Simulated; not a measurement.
# AlSiH₃ (triplet): one geometry, many settings at distance Al1–H4 along a hydrogen transfer = 1.927 Å

Aim: run AlSiH₃ (triplet) at one geometry under a spread of methods and options, and see what each costs and gives.

Method: the settings change from run to run; program: unnamed code, Gaussian basis.

15 further runs of the same task are left out: 9 for a known fault of the program, 1 for a mislabelled method, 5 that didn't finish.

### Step 1. What is computed

The geometry derives from fragments relaxed apart (PBE0/def2-TZVP) and kept rigid, so it is no stationary point. A hydrogen atom is moved between rigid fragments.

5 atoms, charge 0, spin multiplicity 3.

Atoms are counted from 1 here; the program's logs count them from 0.

Bond lengths: Al1–H2 1.586 Å, Al1–H3 1.586 Å, Al1–H4 1.927 Å, H4–Si5 1.577 Å. Angles: H2–Al1–H3 120.0°, H2–Al1–H4 120.0°, H3–Al1–H4 120.0°, Al1–H4–Si5 180.0°.

Coordinates:

```xyz
5

Al   -1.7000    0.0000    0.0000
H    -2.4929    1.3734    0.0000
H    -2.4929   -1.3734    0.0000
H     0.2270    0.0000    0.0000
Si    1.8040    0.0000    0.0000
```

### Step 2. CCSD(T) on ROHF/def2-SVP

in.yaml reads:

```yaml
crystal:
  periodic: [false, false, false]
  atoms:
    - {symbol: Al, position_ang: [-1.700017, 0.000000, 0.000000]}
    - {symbol: H, position_ang: [-2.492941, 1.373384, 0.000000]}
    - {symbol: H, position_ang: [-2.492941, -1.373384, 0.000000]}
    - {symbol: H, position_ang: [0.226983, 0.000000, 0.000000]}
    - {symbol: Si, position_ang: [1.803983, 0.000000, 0.000000]}
basis:
  gaussian: {orbitals: def2-SVP}
magnetization: {spin_polarized: false, initial_magnetization: 2}
correlation: {method: ccsd_t, electrons: valence}
scf: {lower_state_search: off}
```

Run with:

```sh
$ dft run in.yaml --threads 1 --pin off --events-out ev --progress --plain --max-ram 2393MiB
```

What it wrote (excerpt; [...] marks lines left out):

```text
Functional definition: HF
  name "HF"
  cite "Fock, Z. Phys. 61, 126 (1930) doi:10.1007/BF01340294"
  parent pbe
[...]
481 factors; integrals over basis functions are off by at most 1.7e-3 eV
[...]
mean field -14484.25879851 eV, -532.2866930621 hartree, gradient 2.0e-6 eV, S^2 2.000000; 0 other end points of the search recorded, 0 dependent functions left out
10 core orbitals not correlated: weight in the atoms' cores, before any rotation towards them, 1.000 or more for the frozen orbitals, at most 0.000 for the correlated occupied ones
reference -14484.25879851 eV, -532.2866930621 hartree; 6, 4 occupied and 35, 37 virtual orbitals, 481 factors
second order -3.63347299 eV of doubles, -0.07494423 eV of singles
cycle   1  -4.45866119 eV  change   -7.5e-1 eV  update   7.8e-2
[...]
cycle  12  -4.77337167 eV  change   -2.1e-6 eV  update   7.8e-6
perturbative correction -0.11996025 eV, -0.0044084579 hartree
Total energy: -14489.15213043 eV, -532.4665196933 hartree
Checks for a lower state left out: stability, starts, cluster_reference, orbital_swaps, neighbouring_geometries, increment
```

It took 1.1 s on 1 thread of Arm Neoverse V1, shared host.

From the report: correlation -4.8933 eV; T1 0.030; largest double amplitude 0.07.

### Step 3. MRCISD+Q(relaxed)(8,5)/STO-3G

Changes to in.yaml since step 2:

```diff
@@ -9,5 +9,5 @@
 basis:
-  gaussian: {orbitals: def2-SVP}
+  gaussian: {orbitals: STO-3G}
 magnetization: {spin_polarized: false, initial_magnetization: 2}
-correlation: {method: ccsd_t, electrons: valence}
-scf: {lower_state_search: off}
+correlation: {method: fic_mrcisd_q_relaxed, electrons: outside_noble_gas, active_space: {window: {electrons: 8, orbitals: 5}}}
+scf: {lower_state_search: full}
```

The command is unchanged.

What it wrote (excerpt; [...] marks lines left out):

```text
Functional definition: HF
  name "HF"
  cite "Fock, Z. Phys. 61, 126 (1930) doi:10.1007/BF01340294"
  parent pbe
[...]
221 factors; integrals over basis functions are off by at most 6.5e-5 eV
[...]
mean field -14316.59420484 eV, -526.1251328916 hartree, gradient 7.8e-7 eV, S^2 2.000000; 17 other end points of the search recorded, 0 dependent functions left out
reference -14316.59420484 eV, -526.1251328916 hartree; 16, 14 occupied and 5, 7 virtual orbitals, 221 factors
state -14316.59420484 eV, -526.1251328916 hartree
contracted CI cycle   1: correlation 0.00000000 eV, 0.0000000000 hartree, residual 8.03e0 eV
contracted CI cycle   2: correlation -1.90913231 eV, -0.0701593184 hartree, residual 1.75e0 eV
contracted CI cycle   3: correlation -2.02726954 eV, -0.0745007816 hartree, residual 5.32e-1 eV
contracted CI cycle   4: correlation -2.03843071 eV, -0.0749109468 hartree, residual 1.91e-1 eV
[...]
contracted CI cycle   3: correlation -2.03497513 eV, -0.0747839567 hartree, residual 5.17e-1 eV
contracted CI cycle   4: correlation -2.04390615 eV, -0.0751121658 hartree, residual 1.42e-1 eV
contracted CI cycle   5: correlation -2.04467531 eV, -0.0751404316 hartree, residual 5.34e-2 eV
contracted CI cycle   6: correlation -2.04479469 eV, -0.0751448189 hartree, residual 1.89e-2 eV
contracted CI cycle   7: correlation -2.04480882 eV, -0.0751453382 hartree, residual 7.61e-3 eV
contracted CI cycle   8: correlation -2.04481097 eV, -0.0751454170 hartree, residual 2.68e-3 eV
contracted CI cycle   9: correlation -2.04481121 eV, -0.0751454259 hartree, residual 7.69e-4 eV
state -14316.40598140 eV, -526.1182158080 hartree; corrected -14318.60209108 eV, -526.1989213501 hartree
state -14316.59420484 eV, -526.1251328916 hartree; corrected -14318.80271006 eV, -526.2062939617 hartree
WARN: 3 active orbitals are nearly empty or full. The corrections depend on them more than the energy does, and are more stable in an active space without them
Total energy: -14318.80271006 eV, -526.2062939617 hartree
```

Run time: 2 s. Hardware: 1 thread of Arm Neoverse V1, shared host.

From the report: 4 determinants; active occupations 2.00, 2.00, 2.00, 1.00, 1.00. The report marks this result as in doubt.

### Step 4. HF/def2-mTZVP

Changes to in.yaml since step 3:

```diff
@@ -9,5 +9,5 @@
 basis:
-  gaussian: {orbitals: STO-3G}
+  gaussian: {orbitals: def2-mTZVP}
 magnetization: {spin_polarized: false, initial_magnetization: 2}
-correlation: {method: fic_mrcisd_q_relaxed, electrons: outside_noble_gas, active_space: {window: {electrons: 8, orbitals: 5}}}
-scf: {lower_state_search: full}
+hamiltonian: {xc: hf}
+output: {orbitals: {seedname: orbitals}}
```

Same command.

What it wrote:

```text
Functional definition: HF
  name "HF"
  cite "Fock, Z. Phys. 61, 126 (1930) doi:10.1007/BF01340294"
  parent pbe
  exchange = exact_x
  correlation = 0
484 factors; integrals over basis functions are off by at most 7.2e-4 eV
mean field evaluation 1: about -14487.8230 eV, gradient 1.1e1 eV
mean field evaluation 2: about -14487.9768 eV, gradient 1.1e1 eV
mean field evaluation 4: about -14488.9262 eV, gradient 1.1e0 eV
mean field evaluation 8: about -14488.9416 eV, gradient 2.6e-1 eV
mean field evaluation 16: about -14486.6943 eV, gradient 9.9e0 eV
mean field evaluation 32: about -14487.8239 eV, gradient 5.3e-1 eV
mean field -14488.94263381 eV, -532.4588208343 hartree, gradient 3.8e-5 eV, S^2 2.000000; 0 other end points of the search recorded, 0 dependent functions left out
reference -14488.94263381 eV, -532.4588208343 hartree; 16, 14 occupied and 37, 39 virtual orbitals, 484 factors
Total energy: -14488.94263381 eV, -532.4588208343 hartree
```

Wall time 0.57 s (1 thread of Arm Neoverse V1, shared host).

### Step 5. CCSD(T) on ROHF/cc-pVDZ

Changes to in.yaml since step 4:

```diff
@@ -9,5 +9,6 @@
 basis:
-  gaussian: {orbitals: def2-mTZVP}
+  gaussian: {orbitals: cc-pVDZ}
 magnetization: {spin_polarized: false, initial_magnetization: 2}
-hamiltonian: {xc: hf}
-output: {orbitals: {seedname: orbitals}}
+correlation: {method: ccsd_t, electrons: outside_noble_gas}
+scf: {lower_state_search: light}
+output: {forces: true}
```

Same command.

What it wrote (excerpt; [...] marks lines left out):

```text
Functional definition: HF
  name "HF"
  cite "Fock, Z. Phys. 61, 126 (1930) doi:10.1007/BF01340294"
  parent pbe
[...]
495 factors; integrals over basis functions are off by at most 1.2e-3 eV
[...]
mean field -14488.94966301 eV, -532.4590791526 hartree, gradient 2.2e-6 eV, S^2 2.000000; 9 other end points of the search recorded, 0 dependent functions left out
[...]
determinant -14488.94966301 eV, -532.4590791526 hartree, with singles and doubles -14493.87795373 eV, -532.6401904963 hartree
determinant -14487.81208876 eV, -532.4172740702 hartree, with singles and doubles -14492.81194637 eV, -532.6010154482 hartree
determinant -14487.77316162 eV, -532.4158435241 hartree, with singles and doubles -14492.76861624 eV, -532.5994230953 hartree
determinant -14487.31395659 eV, -532.3989680504 hartree, with singles and doubles -14492.32773574 eV, -532.5832210359 hartree
[...]
reference -14488.94966301 eV, -532.4590791526 hartree; 6, 4 occupied and 35, 37 virtual orbitals, 495 factors
second order -3.74357215 eV of doubles, -0.07584834 eV of singles
cycle   1  -4.92810389 eV  change    1.9e-4 eV  update   2.1e-3
[...]
cycle  10  -4.92856120 eV  change   -5.9e-7 eV  update   7.0e-7
perturbative correction -0.12604752 eV, -0.0046321611 hartree
[...]
Total energy: -14494.00427173 eV, -532.6448325970 hartree
Atom 0 at    -1.700017     0.000000     0.000000 Å, force     1.332351     0.000000    -0.000000 eV/Å
Atom 1 at    -2.492941     1.373384     0.000000 Å, force     0.333123     0.048676     0.000000 eV/Å
Atom 2 at    -2.492941    -1.373384     0.000000 Å, force     0.333123    -0.048676     0.000000 eV/Å
Atom 3 at     0.226983     0.000000     0.000000 Å, force    -3.057459     0.000000    -0.000000 eV/Å
Atom 4 at     1.803983     0.000000     0.000000 Å, force     1.058863     0.000000     0.000000 eV/Å
Dipole moment:    -0.785081    -0.000000     0.000000 e Å
```

It took 7.5 s on 1 thread of Arm Neoverse V1, shared host.

From the report: correlation -5.0546 eV; T1 0.030; largest double amplitude 0.07.

### Step 6. All runs side by side

Where basis and cores are those of an earlier UCCSDT(Q)/cc-pVDZ run (-14494.0519 eV), and the state is the same kind, the miss against it is given. † marks a result that the program doubts.

```
                          level         correlated  functions  energy (eV)  from UCCSDT(Q) (meV)    time
       CCSD(T) on ROHF/def2-SVP            valence         51  -14489.1521                         1.1 s
MRCISD+Q(relaxed)(8,5)/STO-3G †  outside noble gas         21  -14318.8027                           2 s
                  HF/def2-mTZVP                            53  -14488.9426                        0.57 s
        CCSD(T) on ROHF/cc-pVDZ  outside noble gas         51  -14494.0043                  47.6   7.5 s
```

### Step 7. Outcome

| quantity | value |
| --- | --- |
| runs | 4 |
| quickest | HF/def2-mTZVP, 0.57 s |
| slowest | CCSD(T) on ROHF/cc-pVDZ, 7.5 s |

Total energies in different bases, with other cores or another treatment of relativity can't be set against each other. CCSD(T) on ROHF/cc-pVDZ took 13 times as long as HF/def2-mTZVP; the jobs differ in more than the method.
